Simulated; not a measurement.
**SiH4 (singlet): one geometry, many settings at distance H1–H2 along a hydrogen transfer = 0.887 Å**

Aim: run SiH4 (singlet) at one geometry under a spread of methods and options, and see what each costs and gives.

Computed with an electronic-structure code, Gaussian basis. Level: the settings change from run to run.

11 further runs of the same task are left out: 1 that didn't finish, 10 set aside as unsound or not needed.

### Step 1. The geometry

The geometry derives from fragments relaxed apart (PBE0/def2-TZVP) and kept rigid, so it is no stationary point. A hydrogen atom is moved between rigid fragments.

5 atoms, charge 0, spin multiplicity 1.

Atoms are counted from 1 here; the program's logs count them from 0.

Bond lengths: H2–Si3 1.629 Å, Si3–H4 1.526 Å, Si3–H5 1.526 Å. Angles: H2–Si3–H4 113.7°, H2–Si3–H5 113.7°, H4–Si3–H5 91.2°.

### Step 2. MRCISD+Q(relaxed)(6,4)/6-31G

The input, in.yaml:

```yaml
crystal:
  periodic: [false, false, false]
  atoms:
    - {symbol: H, position_ang: [-2.424341, 0.054876, 0.000000]}
    - {symbol: H, position_ang: [-1.537341, 0.054876, 0.000000]}
    - {symbol: Si, position_ang: [0.091659, 0.054876, 0.000000]}
    - {symbol: H, position_ang: [0.703839, -0.819409, 1.090012]}
    - {symbol: H, position_ang: [0.703839, -0.819409, -1.090012]}
basis:
  gaussian: {orbitals: 6-31G, point_charges: [{charge: -1.00, position_ang: [4.193, 0.267, 0.563]}]}
correlation: {method: fic_mrcisd_q_relaxed, electrons: valence, active_space: {window: {electrons: 6, orbitals: 4}, states: [{multiplicity: 1, weights: [0.5, 1]}, {multiplicity: 3, weights: [1]}]}}
scf: {lower_state_search: light}
```

On the command line:

```
dft run in.yaml --threads 1 --pin off --events-out ev --progress --plain --max-ram 2393MiB
```

Log, cut to the lines that bear on the results:

```text
Functional definition: HF
  name "HF"
  cite "Fock, Z. Phys. 61, 126 (1930) doi:10.1007/BF01340294"
  parent pbe
[...]
451 factors; integrals over basis functions are off by at most 7.7e-8 eV
[...]
mean field -7919.80318189 eV, -291.0473986991 hartree, gradient 1.6e-6 eV, S^2 0.000000; 0 other end points of the search recorded, 0 dependent functions left out; unrestricted orbitals would lower it
reference -7919.80318189 eV, -291.0473986991 hartree; 9, 9 occupied and 12, 12 virtual orbitals, 451 factors
state -7920.14623281 eV, -291.0600055877 hartree
state -7917.09240829 eV, -290.9477796067 hartree
contracted CI cycle   1: correlation 0.00000000 eV, 0.0000000000 hartree, residual 1.00e1 eV
contracted CI cycle   2: correlation -2.19531856 eV, -0.0806764691 hartree, residual 1.91e0 eV
contracted CI cycle   3: correlation -2.29601956 eV, -0.0843771626 hartree, residual 5.08e-1 eV
contracted CI cycle   4: correlation -2.30227574 eV, -0.0846070729 hartree, residual 1.55e-1 eV
contracted CI cycle   5: correlation -2.30286876 eV, -0.0846288659 hartree, residual 6.58e-2 eV
contracted CI cycle   6: correlation -2.30300939 eV, -0.0846340339 hartree, residual 2.65e-2 eV
contracted CI cycle   7: correlation -2.30302902 eV, -0.0846347553 hartree, residual 9.05e-3 eV
contracted CI cycle   8: correlation -2.30303151 eV, -0.0846348468 hartree, residual 3.05e-3 eV
[...]
contracted CI cycle   8: correlation -2.50630033 eV, -0.0921048384 hartree, residual 3.02e-2 eV
contracted CI cycle   9: correlation -2.50633470 eV, -0.0921061015 hartree, residual 1.80e-2 eV
contracted CI cycle  10: correlation -2.50631757 eV, -0.0921054717 hartree, residual 2.85e-2 eV
contracted CI cycle  11: correlation -2.50633264 eV, -0.0921060256 hartree, residual 7.17e-3 eV
contracted CI cycle  12: correlation -2.50633409 eV, -0.0921060790 hartree, residual 4.58e-3 eV
contracted CI cycle  13: correlation -2.50633473 eV, -0.0921061026 hartree, residual 1.80e-3 eV
contracted CI cycle  14: correlation -2.50633486 eV, -0.0921061072 hartree, residual 9.34e-4 eV
state -7917.09240829 eV, -290.9477796067 hartree; corrected -7919.80331415 eV, -291.0474035595 hartree
state -7919.19672140 eV, -291.0251116871 hartree
contracted CI cycle   1: correlation -0.00000000 eV, -0.0000000000 hartree, residual 9.93e0 eV
contracted CI cycle   2: correlation -2.20630417 eV, -0.0810801826 hartree, residual 1.92e0 eV
contracted CI cycle   3: correlation -2.30750211 eV, -0.0847991384 hartree, residual 4.69e-1 eV
contracted CI cycle   4: correlation -2.31275679 eV, -0.0849922445 hartree, residual 1.15e-1 eV
contracted CI cycle   5: correlation -2.31311665 eV, -0.0850054691 hartree, residual 2.83e-2 eV
contracted CI cycle   6: correlation -2.31314142 eV, -0.0850063792 hartree, residual 8.89e-3 eV
contracted CI cycle   7: correlation -2.31314386 eV, -0.0850064690 hartree, residual 2.67e-3 eV
contracted CI cycle   8: correlation -2.31314409 eV, -0.0850064774 hartree, residual 7.15e-4 eV
state -7919.19672140 eV, -291.0251116871 hartree; corrected -7921.67110255 eV, -291.1160435171 hartree
Total energy: -7921.11122390 eV, -291.0954683565 hartree
```

Wall time 0.64 s (1 thread of Arm Neoverse V1, shared host).

From the report: 16 determinants; active occupations (of the averaged states) 2.00, 1.99, 1.23, 0.79.

### Step 3. BCCD on RHF/6-31G

The input, in.yaml:

```yaml
crystal:
  periodic: [false, false, false]
  atoms:
    - {symbol: H, position_ang: [-2.424341, 0.054876, 0.000000]}
    - {symbol: H, position_ang: [-1.537341, 0.054876, 0.000000]}
    - {symbol: Si, position_ang: [0.091659, 0.054876, 0.000000]}
    - {symbol: H, position_ang: [0.703839, -0.819409, 1.090012]}
    - {symbol: H, position_ang: [0.703839, -0.819409, -1.090012]}
basis:
  gaussian: {orbitals: 6-31G}
magnetization: {spin_polarized: false}
correlation: {method: bccd, electrons: valence}
scf: {omitted_lower_state_checks: [cluster_reference]}
```

Launched as before.

Log, cut to the lines that bear on the results:

```text
Functional definition: HF
  name "HF"
  cite "Fock, Z. Phys. 61, 126 (1930) doi:10.1007/BF01340294"
  parent pbe
[...]
268 factors; integrals over basis functions are off by at most 7.1e-4 eV
[...]
mean field -7919.64340774 eV, -291.0415271073 hartree, gradient 1.1e-6 eV, S^2 0.000000; 0 other end points of the search recorded, 0 dependent functions left out; unrestricted orbitals would lower it
5 core orbitals not correlated: weight in the atoms' cores, before any rotation towards them, 1.000 or more for the frozen orbitals, at most 0.000 for the correlated occupied ones
reference -7919.64340774 eV, -291.0415271073 hartree; 4, 4 occupied and 12, 12 virtual orbitals, 268 factors
second order -1.88984209 eV of doubles, -0.00000000 eV of singles
cycle   1  -2.39023397 eV  change   -5.0e-1 eV  update   7.1e-2
[...]
cycle  11  -2.71406129 eV  change    4.0e-6 eV  update   5.2e-6
Total energy: -7922.35746903 eV, -291.1412670202 hartree
Checks for a lower state left out: cluster_reference
```

Run time: 0.3 s. Hardware: 1 thread of Arm Neoverse V1, shared host.

From the report: correlation -2.7141 eV; largest double amplitude 0.17.

### Step 4. MP2 on RHF/6-31++G**

in.yaml: that of step 3 with these lines changed.

```diff
@@ -9,5 +9,4 @@
 basis:
-  gaussian: {orbitals: 6-31G}
+  gaussian: {orbitals: "6-31++G**"}
 magnetization: {spin_polarized: false}
-correlation: {method: bccd, electrons: valence}
-scf: {omitted_lower_state_checks: [cluster_reference]}
+correlation: {method: mp2, electrons: all}
```

Same command.

Log:

```text
Functional definition: HF
  name "HF"
  cite "Fock, Z. Phys. 61, 126 (1930) doi:10.1007/BF01340294"
  parent pbe
  exchange = exact_x
  correlation = 0
420 factors; integrals over basis functions are off by at most 1.2e-3 eV
mean field evaluation 1: about -7920.1475 eV, gradient 9.4e0 eV
mean field evaluation 2: about -7920.1522 eV, gradient 9.4e0 eV
mean field evaluation 4: about -7920.7208 eV, gradient 5.6e-1 eV
mean field evaluation 8: about -7920.7239 eV, gradient 6.9e-4 eV
mean field -7920.72392257 eV, -291.0812352948 hartree, gradient 2.1e-6 eV, S^2 0.000000; 0 other end points of the search recorded, 0 dependent functions left out; unrestricted orbitals would lower it
reference -7920.72392257 eV, -291.0812352948 hartree; 9, 9 occupied and 38, 38 virtual orbitals, 420 factors
second order -3.59672590 eV of doubles, -0.00000000 eV of singles
Total energy: -7924.32064847 eV, -291.2134125339 hartree
```

Wall time 0.24 s (1 thread of Arm Neoverse V1, shared host).

### Step 5. CISDT/STO-3G

in.yaml: that of step 4 with these lines changed.

```diff
@@ -9,4 +9,4 @@
 basis:
-  gaussian: {orbitals: "6-31++G**"}
-magnetization: {spin_polarized: false}
-correlation: {method: mp2, electrons: all}
+  gaussian: {orbitals: STO-3G}
+correlation: {active_space: {ras: {orbitals: [4, 0, 4], electrons: 8, max_holes: 3, max_particles: 3}, fixed_orbitals: true}}
+scf: {lower_state_search: off}
```

The command is unchanged.

Log:

```text
Functional definition: HF
  name "HF"
  cite "Fock, Z. Phys. 61, 126 (1930) doi:10.1007/BF01340294"
  parent pbe
  exchange = exact_x
  correlation = 0
these checks for a lower state are left out or cut short: stability, starts, cluster_reference, orbital_swaps, neighbouring_geometries, increment
142 factors; integrals over basis functions are off by at most 2.4e-5 eV
mean field evaluation 1: about -7828.9070 eV, gradient 8.4e0 eV
mean field evaluation 2: about -7828.9212 eV, gradient 8.4e0 eV
mean field evaluation 4: about -7829.2917 eV, gradient 4.9e-1 eV
mean field evaluation 8: about -7829.2939 eV, gradient 2.5e-6 eV
mean field -7829.29389451 eV, -287.7212437373 hartree, gradient 2.2e-6 eV, S^2 0.000000; 0 other end points of the search recorded, 0 dependent functions left out
reference -7829.29389451 eV, -287.7212437373 hartree; 9, 9 occupied and 4, 4 virtual orbitals, 142 factors
state -7831.55421286 eV, -287.8043089044 hartree
Total energy: -7831.55421286 eV, -287.8043089044 hartree
Checks for a lower state left out: stability, starts, cluster_reference, orbital_swaps, neighbouring_geometries, increment
```

Run time: 0.12 s. Hardware: 1 thread of Arm Neoverse V1, shared host.

From the report: 789 determinants.

### Step 6. CASSCF(2,9)/6-31G

in.yaml: that of step 5 with these lines changed.

```diff
@@ -9,4 +9,4 @@
 basis:
-  gaussian: {orbitals: STO-3G}
-correlation: {active_space: {ras: {orbitals: [4, 0, 4], electrons: 8, max_holes: 3, max_particles: 3}, fixed_orbitals: true}}
-scf: {lower_state_search: off}
+  gaussian: {orbitals: 6-31G}
+correlation: {active_space: {window: {electrons: 2, orbitals: 9}}}
+scf: {lower_state_search: light}
```

The command is unchanged.

Log:

```text
Functional definition: HF
  name "HF"
  cite "Fock, Z. Phys. 61, 126 (1930) doi:10.1007/BF01340294"
  parent pbe
  exchange = exact_x
  correlation = 0
268 factors; integrals over basis functions are off by at most 7.1e-4 eV
mean field evaluation 1: about -7919.2262 eV, gradient 8.3e0 eV
mean field evaluation 2: about -7919.2270 eV, gradient 8.3e0 eV
mean field evaluation 4: about -7919.6419 eV, gradient 4.1e-1 eV
mean field evaluation 8: about -7919.6434 eV, gradient 1.1e-6 eV
mean field -7919.64340774 eV, -291.0415271073 hartree, gradient 1.1e-6 eV, S^2 0.000000; 0 other end points of the search recorded, 0 dependent functions left out
reference -7919.64340774 eV, -291.0415271073 hartree; 9, 9 occupied and 12, 12 virtual orbitals, 268 factors
state -7920.35555683 eV, -291.0676981038 hartree
Total energy: -7920.35555683 eV, -291.0676981038 hartree
```

Wall time 2.3 s (1 thread of Arm Neoverse V1, shared host).

From the report: 81 determinants; active occupations 1.96, 0.04, 0.00, 0.00, 0.00, 0.00, 0.00, 0.00, 0.00.

### Step 7. CCSDT(Q)/B on RHF/6-31G

in.yaml: that of step 6 with these lines changed.

```diff
@@ -10,3 +10,3 @@
   gaussian: {orbitals: 6-31G}
-correlation: {active_space: {window: {electrons: 2, orbitals: 9}}}
-scf: {lower_state_search: light}
+magnetization: {spin_polarized: false}
+correlation: {method: ccsdt_q_b, electrons: valence}
```

Same command.

Log, cut to the lines that bear on the results:

```text
Functional definition: HF
  name "HF"
  cite "Fock, Z. Phys. 61, 126 (1930) doi:10.1007/BF01340294"
  parent pbe
[...]
451 factors; integrals over basis functions are off by at most 7.7e-8 eV
[...]
mean field -7919.64345479 eV, -291.0415288363 hartree, gradient 1.6e-6 eV, S^2 0.000000; 0 other end points of the search recorded, 0 dependent functions left out; unrestricted orbitals would lower it
5 core orbitals not correlated: weight in the atoms' cores, before any rotation towards them, 1.000 or more for the frozen orbitals, at most 0.000 for the correlated occupied ones
reference -7919.64345479 eV, -291.0415288363 hartree; 4, 4 occupied and 12, 12 virtual orbitals, 451 factors
second order -1.88988425 eV of doubles, -0.00000000 eV of singles
cycle   1  -2.38199696 eV  change   -4.9e-1 eV  update   7.3e-2
[...]
cycle  16  -2.77003817 eV  change   -5.9e-7 eV  update   1.8e-7
perturbative correction -0.00221198 eV, -0.0000812886 hartree
Total energy: -7922.41570494 eV, -291.1434071502 hartree
```

Run time: 0.79 s. Hardware: 1 thread of Arm Neoverse V1, shared host.

From the report: correlation -2.7723 eV; T1 0.019; largest double amplitude 0.19.

### Step 8. MRCISD+Q(relaxed)(2,8)/6-31G

in.yaml: that of step 7 with these lines changed.

```diff
@@ -10,3 +10,3 @@
   gaussian: {orbitals: 6-31G}
-magnetization: {spin_polarized: false}
-correlation: {method: ccsdt_q_b, electrons: valence}
+correlation: {method: fic_mrcisd_q_relaxed, electrons: outside_noble_gas, active_space: {window: {electrons: 2, orbitals: 8}}}
+scf: {lower_state_search: off}
```

Same command.

Log, cut to the lines that bear on the results:

```text
Functional definition: HF
  name "HF"
  cite "Fock, Z. Phys. 61, 126 (1930) doi:10.1007/BF01340294"
  parent pbe
[...]
268 factors; integrals over basis functions are off by at most 7.1e-4 eV
[...]
mean field -7919.64340774 eV, -291.0415271073 hartree, gradient 1.1e-6 eV, S^2 0.000000; 0 other end points of the search recorded, 0 dependent functions left out
reference -7919.64340774 eV, -291.0415271073 hartree; 9, 9 occupied and 12, 12 virtual orbitals, 268 factors
state -7920.35549061 eV, -291.0676956701 hartree
contracted CI cycle   1: correlation 0.00000000 eV, 0.0000000000 hartree, residual 8.61e0 eV
contracted CI cycle   2: correlation -1.76957191 eV, -0.0650305682 hartree, residual 2.00e0 eV
contracted CI cycle   3: correlation -1.90573242 eV, -0.0700343746 hartree, residual 7.71e-1 eV
contracted CI cycle   4: correlation -1.92703940 eV, -0.0708173919 hartree, residual 3.99e-1 eV
contracted CI cycle   5: correlation -1.93231564 eV, -0.0710112900 hartree, residual 2.34e-1 eV
contracted CI cycle   6: correlation -1.93380970 eV, -0.0710661958 hartree, residual 1.28e-1 eV
contracted CI cycle   7: correlation -1.93422597 eV, -0.0710814934 hartree, residual 6.25e-2 eV
contracted CI cycle   8: correlation -1.93434507 eV, -0.0710858701 hartree, residual 2.84e-2 eV
contracted CI cycle   9: correlation -1.93436804 eV, -0.0710867143 hartree, residual 1.32e-2 eV
contracted CI cycle  10: correlation -1.93437291 eV, -0.0710868933 hartree, residual 6.06e-3 eV
contracted CI cycle  11: correlation -1.93437387 eV, -0.0710869286 hartree, residual 2.51e-3 eV
contracted CI cycle  12: correlation -1.93437405 eV, -0.0710869353 hartree, residual 1.14e-3 eV
state -7920.35549061 eV, -291.0676956701 hartree; corrected -7922.43484143 eV, -291.1441104034 hartree
WARN: 4 active orbitals are nearly empty or full. The corrections depend on them more than the energy does, and are more stable in an active space without them
Total energy: -7922.43484143 eV, -291.1441104034 hartree
Checks for a lower state left out: stability, starts, cluster_reference, orbital_swaps, neighbouring_geometries, increment
```

It took 3.2 s on 1 thread of Arm Neoverse V1, shared host.

From the report: 50 determinants; active occupations 1.96, 0.04, 0.00, 0.00, 0.00, 0.00, 0.00, 0.00. The report marks this result as in doubt.

### Step 9. All runs side by side

Where basis and cores are those of an earlier FCI/6-31G run (-7922.4166 eV), and the state is the same kind, the miss against it is given. † marks a result that the program doubts.

```tsv
level	correlated	functions	energy (eV)	from FCI (meV)	time
MRCISD+Q(relaxed)(6,4)/6-31G (mean of several states, beside a point charge)	valence	21	-7921.1112		0.64 s
BCCD on RHF/6-31G	valence	21	-7922.3575	59.2	0.3 s
MP2 on RHF/6-31++G**	all	47	-7924.3206		0.24 s
CISDT/STO-3G	valence	13	-7831.5542		0.12 s
CASSCF(2,9)/6-31G		21	-7920.3556	2061.1	2.3 s
CCSDT(Q)/B on RHF/6-31G	valence	21	-7922.4157	0.9	0.79 s
MRCISD+Q(relaxed)(2,8)/6-31G †	outside noble gas	21	-7922.4348	-18.2	3.2 s
```

### Step 10. Outcome

| quantity | value |
| --- | --- |
| runs | 7 |
| quickest | CISDT/STO-3G, 0.12 s |
| slowest | MRCISD+Q(relaxed)(2,8)/6-31G †, 3.2 s |

**Reading.** Total energies in different bases, with other cores or another treatment of relativity can't be set against each other. MRCISD+Q(relaxed)(2,8)/6-31G † took 27 times as long as CISDT/STO-3G; the jobs differ in more than the method. Among the correlated runs with a miss given, it spans -18 to +59 meV. Hartree-Fock, CASSCF and CASCI lack dynamic correlation by design.
